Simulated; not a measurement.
According to PBE in a plane-wave PAW code, SnTe in the rock salt structure (Fm-3m) relaxes to a = 6.410 Å. Sn has 6 nearest neighbours from 3.20 Å (octahedral); Te has 6 nearest neighbours from 3.20 Å (octahedral). Its formation energy from the elements is -0.29 eV/atom, with no fitted shifts.

The Kohn–Sham gap is 0.05 eV (direct). The valence maximum lies at L and the conduction minimum at L (4 equivalent valleys). Gap from PBE with spin–orbit coupling: 0.11 eV (the band order may be inverted).

An equation-of-state fit gives a bulk modulus of 40.2 GPa.

Measured, for comparison: gap (eV) 0.30 [bulk gap, ARPES or transport; 0 K or low temperature; 4 K; as given in Yoichi Ando, Journal of the Physical Society of Japan (2013), arXiv:1304.5693] against 0.05 (0.11 with spin–orbit coupling); a (Å) 6.316 [room temperature; as given in Ayanesh Maiti, Ankita Singh, Kartik K. Iyer et al., Applied Physics Letters (2022), arXiv:2109.01420] against 6.410; B₀ (GPa) 37.8 [temperature not stated; as given in Cormac Toher, Corey Oses, Jose J. Plata et al., Physical Review Materials (2017), arXiv:1611.05714] against 40.2. The calculation is for a static lattice.

Symmetry was held in the PBE relaxation. The references are the lowest solids computed at this level, not always the standard phases. Spin–orbit coupling is left out wherever it is not named.

Potentials: the earlier of the program's two PAW sets.
